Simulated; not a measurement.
fcc Pb was calculated with r²SCAN-D4 (plane waves, PAW).

Settings: plane-wave cutoff 560 eV, 20×20×20 k mesh, Fermi–Dirac smearing 0.05 eV, scalar-relativistic PAW data made under PBE.

A third-order Birch–Murnaghan fit to the energies gives V0 = 30.676 Å³/atom, B0 = 45.9 GPa, B′ = 5.1.

```
V (Å³/atom)  P (GPa)
-----------  -------
28.838           [?]
29.452           [?]
30.066          0.97
30.679          0.00
31.293           [?]
31.906         -1.63
32.520         -2.31
```

Task: Estimate the withheld pressures from this fit; the answers are the runs' own values.

Result: 
- 28.838, P (GPa): 3.32
- 29.452, P (GPa): 2.07
- 31.293, P (GPa): -0.87

The formula P = (3/2) B0 (x^(7/3) − x^(5/3)) [1 + (3/4)(B′ − 4)(x^(2/3) − 1)] with x = V0/V meets the computed pressures within 0.01 GPa when these rounded values are put in.

Measured, for comparison: bulk modulus 47 GPa (corrected for temperature and zero-point phonon effects; as tabulated in Levämäki et al. (2014), arXiv:1402.3671); equilibrium volume per atom 29.45 Å³/atom (low-temperature or extrapolated to 0 K; zero-point anharmonic expansion removed; as tabulated in Csonka et al. (2009), arXiv:0903.4037). Computed (rounded) less measured: bulk modulus -2 %, equilibrium volume per atom +4.2 %.

Spin–orbit coupling is not included; it can shift volumes and moduli of such heavy elements.

Static lattice: no zero-point or thermal effects.

The program is a code for electronic structure.
